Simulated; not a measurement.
**A workflow on H2S (hydrogen sulfide)**

Wanted: a series of 14 runs (PBE/STO-3G, UPBE/STO-3G, PBE/3-21G, UPBE/3-21G, PBE/6-31G, UPBE/6-31G, PBE/6-31G*, UPBE/6-31G*, and more) of H2S. 

The calculation is run with an electronic-structure code.

5 further runs of the same task are left out: 4 for a known fault of the program, 1 set aside as unsound or not needed.

**Measured values to compare with.**

NIST CCCBDB quotes, for the gas: vertical ionisation energy 10.5 eV.

How close the calculation comes is told below.

## Step 1: The system as given

The species is H2S (3 atoms), meant as a singlet with charge 0. SMILES: `S`. The coordinates come from a PBE0-D4/def2-TZVP relaxation.

Bond lengths: S1–H2 1.341 Å, S1–H3 1.341 Å. Angles: H2–S1–H3 92.3°.

## Step 2: Energy and forces at PBE/STO-3G (run 1)

in.yaml reads:

```yaml
crystal:
  periodic: [false, false, false]
  atoms:
    - {symbol: S, position_ang: [0.495500, -0.280600, 0.243900]}
    - {symbol: H, position_ang: [0.097900, 0.997700, 0.162400]}
    - {symbol: H, position_ang: [-0.593400, -0.717100, -0.406300]}
basis:
  gaussian:
    orbitals: STO-3G
hamiltonian:
  xc: {name: PBE}
output: {forces: true, orbitals: {seedname: orbitals}}
```

Launch:

```sh
$ dft run in.yaml --threads 1 --pin off --max-ram 2610MiB --events-out events.jsonl --progress --plain --runs-dir runs
```

Output:

```text
Warning: RAYON_NUM_THREADS=1 ignored (pool sized by the plan → 1); use --threads N
Functional definition: PBE
  name "PBE"
  parameter kappa = 0.804
  parameter beta = 0.06672455060314922
  exchange = pbe_x(kappa = kappa, mu = beta*pi^2/3)
  correlation = pbe_c(beta = beta)
116 factors; integrals over basis functions are off by at most 1.6e-5 eV
mean field evaluation 1: about -10741.8367 eV, gradient 2.8e0 eV
mean field evaluation 2: about -10741.8630 eV, gradient 1.6e0 eV
mean field evaluation 4: about -10741.8748 eV, gradient 4.1e-3 eV
mean field evaluation 8: about -10741.8639 eV, gradient 2.9e-5 eV
mean field -10741.86391233 eV, -394.7562176811 hartree, gradient 2.9e-5 eV, S^2 0.000000; 0 other end points of the search recorded, 0 dependent functions left out
the calculation of the forces begins
reference -10741.86392351 eV, -394.7562180921 hartree; 9, 9 occupied and 2, 2 virtual orbitals, 116 factors
Total energy: -10741.86392351 eV, -394.7562180921 hartree
Atom 0 at     0.495500    -0.280600     0.243900 Å, force     1.105351    -0.628223     0.543841 eV/Å
Atom 1 at     0.097900     0.997700     0.162400 Å, force    -0.374731     0.757944    -0.125270 eV/Å
Atom 2 at    -0.593400    -0.717100    -0.406300 Å, force    -0.730620    -0.129721    -0.418571 eV/Å
Dipole moment:    -0.177727     0.100663    -0.087481 e Å
```

Run time: 0.2 s. Hardware: 1 thread of Arm Neoverse V1, shared host.

## Step 3: The doublet cation: energy and forces at UPBE/STO-3G (run 2)

input.yaml reads:

```yaml
crystal:
  periodic: [false, false, false]
  atoms:
    - {symbol: S, position_ang: [0.495500, -0.280600, 0.243900]}
    - {symbol: H, position_ang: [0.097900, 0.997700, 0.162400]}
    - {symbol: H, position_ang: [-0.593400, -0.717100, -0.406300]}
basis:
  gaussian: {orbitals: STO-3G}
total_charge: 1
magnetization: {spin_polarized: true, initial_magnetization: 1}
hamiltonian: {xc: pbe}
output: {forces: true}
```

Launch:

```sh
$ dft run input.yaml --threads 1 --pin off --max-ram 2610MiB --events-out events.jsonl --progress --plain --runs-dir runs
```

Output, cut to the lines that bear on the results:

```text
Warning: RAYON_NUM_THREADS=1 ignored (pool sized by the plan → 1); use --threads N
Functional definition: PBE
  name "PBE"
[...]
116 factors; integrals over basis functions are off by at most 1.6e-5 eV
[...]
mean field -10733.95565428 eV, -394.4655945584 hartree, gradient 2.2e-5 eV, S^2 0.751606; 0 other end points of the search recorded, 0 dependent functions left out
[...]
reference -10733.95566668 eV, -394.4655950142 hartree; 9, 8 occupied and 2, 3 virtual orbitals, 116 factors
Total energy: -10733.95566668 eV, -394.4655950142 hartree
Atom 0 at     0.495500    -0.280600     0.243900 Å, force     2.333637    -1.323979     1.148421 eV/Å
Atom 1 at     0.097900     0.997700     0.162400 Å, force    -0.608390     2.049833    -0.114531 eV/Å
Atom 2 at    -0.593400    -0.717100    -0.406300 Å, force    -1.725248    -0.725854    -1.033890 eV/Å
Dipole moment:    -0.306331     0.173471    -0.150785 e Å
```

Wall time 0.3 s (1 thread of Arm Neoverse V1, shared host).

Runs 3 to 13 aren't shown in full; the table further down has their settings and results.

## Step 4: The doublet cation: energy and forces at UPBE/6-311++G(3df,3pd) (run 14)

run.yaml reads:

```yaml
crystal:
  periodic: [false, false, false]
  atoms:
    - {symbol: S, position_ang: [0.495500, -0.280600, 0.243900]}
    - {symbol: H, position_ang: [0.097900, 0.997700, 0.162400]}
    - {symbol: H, position_ang: [-0.593400, -0.717100, -0.406300]}
basis:
  gaussian:
    orbitals: 6-311++G_3df_3pd_.json
total_charge: 1
magnetization:
  spin_polarized: true
  initial_magnetization: 1
hamiltonian:
  xc: pbe
output: {forces: true}
```

The basis set 6-311++G(3df,3pd) is read from a file made from the Basis Set Exchange's data (not shown).

Launch:

```sh
$ dft run run.yaml --threads 1 --pin off --max-ram 2610MiB --events-out events.jsonl --progress --plain --runs-dir runs
```

Output, cut to the lines that bear on the results:

```text
Warning: RAYON_NUM_THREADS=1 ignored (pool sized by the plan → 1); use --threads N
Functional definition: PBE
  name "PBE"
[...]
438 factors; their error is unknown
[...]
mean field -10853.22895533 eV, -398.8488075255 hartree, gradient 4.6e-5 eV, S^2 0.754499; 0 other end points of the search recorded, 0 dependent functions left out
[...]
reference -10853.22898720 eV, -398.8488086968 hartree; 9, 8 occupied and 74, 75 virtual orbitals, 438 factors
Total energy: -10853.22898720 eV, -398.8488086968 hartree
Atom 0 at     0.495500    -0.280600     0.243900 Å, force     0.905566    -0.514560     0.445558 eV/Å
Atom 1 at     0.097900     0.997700     0.162400 Å, force    -0.234961     0.799470    -0.043384 eV/Å
Atom 2 at    -0.593400    -0.717100    -0.406300 Å, force    -0.670606    -0.284909    -0.402174 eV/Å
Dipole moment:    -0.224165     0.126939    -0.110341 e Å
```

It took 1.4 s on 1 thread of Arm Neoverse V1, shared host.

## Step 5: Overview of the runs

```tsv
run	level	Cartesian functions	partner	energy (Eh)	largest force (eV/Å)	wall time
1	PBE/STO-3G	no	base	-394.756218	1.383	0.2 s
2	UPBE/STO-3G	no	cation	-394.465595	2.919	0.3 s
3	PBE/3-21G	no	base	-397.210988	1.284	0.22 s
4	UPBE/3-21G	no	cation	-396.824395	1.657	0.34 s
5	PBE/6-31G	no	base	-399.156115	1.464	0.28 s
6	UPBE/6-31G	no	cation	-398.771356	1.883	0.4 s
7	PBE/6-31G* (Cartesian functions)	yes	base	-399.186265	0.622	0.32 s
8	UPBE/6-31G* (Cartesian functions)	yes	cation	-398.806787	1.083	0.46 s
9	PBE/6-31+G** (Cartesian functions)	yes	base	-399.194306	0.558	0.36 s
10	UPBE/6-31+G** (Cartesian functions)	yes	cation	-398.813002	1.167	0.62 s
11	PBE/6-311G** (Cartesian d past Ne)	yes	base	-399.223612	0.610	0.34 s
12	UPBE/6-311G** (Cartesian d past Ne)	yes	cation	-398.841980	1.287	0.58 s
13	PBE/6-311++G(3df,3pd)	no	base	-399.230729	0.413	0.85 s
14	UPBE/6-311++G(3df,3pd)	no	cation	-398.848809	1.133	1.4 s
```

## Step 6: What came out

| quantity | value |
| --- | --- |
| doublet cation, run 14: total energy | -398.84881 Eh |
| doublet cation, run 14: ⟨S²⟩ | 0.754 |
| doublet cation, run 14: largest force on an atom | 1.133 eV/Å |
| vertical ionisation energy (to the doublet cation), PBE/STO-3G | 7.908 eV |
| vertical ionisation energy (to the doublet cation), PBE/3-21G | 10.520 eV |
| vertical ionisation energy (to the doublet cation), PBE/6-31G | 10.470 eV |
| vertical ionisation energy (to the doublet cation), PBE/6-31G* | 10.326 eV |
| vertical ionisation energy (to the doublet cation), PBE/6-31+G** | 10.376 eV |
| vertical ionisation energy (to the doublet cation), PBE/6-311G** | 10.385 eV |
| vertical ionisation energy (to the doublet cation), PBE/6-311++G(3df,3pd) | 10.393 eV |

At PBE/STO-3G: the vertical ionisation energy comes to 7.91 eV (763 kJ/mol). −ε(HOMO) before ionisation, 2.15 eV, is 5.76 eV below this ionisation energy. The measured vertical value is 10.50 eV (NIST CCCBDB): this level is 2.59 eV (25 %) too low. In a minimal basis such a difference can be off by several eV, whatever the method. At PBE/3-21G: removing an electron at fixed nuclei costs 10.52 eV (243 kcal/mol). −ε(HOMO) before ionisation, 6.12 eV, is 4.40 eV below this ionisation energy. In runs 1, 2 the basis is minimal, so the values are rough. All runs together took 6.7 s, the longest 1.4 s.
